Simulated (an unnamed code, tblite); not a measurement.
**Ladder of methods for the bulk modulus B0 of zinc-blende AlSb**

Reference value: 58.2 GPa (measured, temperature not stated, not corrected to a static lattice; as tabulated in Toher et al. (2017), arXiv:1611.05714).

```json
[
 {"level (code)": "GFN1-xTB (tblite)", "value (GPa)": "72.6", "cell (Å³/atom)": "26.01"},
 {"level (code)": "LDA (unnamed code)", "value (GPa)": "56.4", "cell (Å³/atom)": "28.47"},
 {"level (code)": "PBE (unnamed code)", "value (GPa)": "…", "cell (Å³/atom)": "30.15"},
 {"level (code)": "HSE06 (unnamed code)", "value (GPa)": "56.3", "cell (Å³/atom)": "29.35"},
 {"level (code)": "Hartree–Fock (unnamed code)", "value (GPa)": "60.3", "cell (Å³/atom)": "30.44"}
]
```

Fill in the missing entries.


- PBE (unnamed code), value (GPa): 49.3

Differences against the reference: GFN1-xTB +25 %, LDA -3.1 %, PBE -15.3 %, HSE06 -3.3 %, Hartree–Fock +3.6 %.

The reference's temperature isn't stated, so close values are not ranked against it.

The measured value isn't corrected to a static lattice, so vibrations enter the comparison. A static lattice is as a rule stiffer than a warm one, by over a tenth in soft solids.  GFN1-xTB: the method was fitted mainly to molecules. GFN1-xTB: the run uses a supercell at the zone centre in place of a k mesh. Each level is taken at its own relaxed cell. Cutoffs and k meshes differ between the levels. The unnamed code's density-functional and Hartree–Fock values are scalar-relativistic unless marked +SOC, with PAW data made under PBE.

Differences are worked out from the printed values.
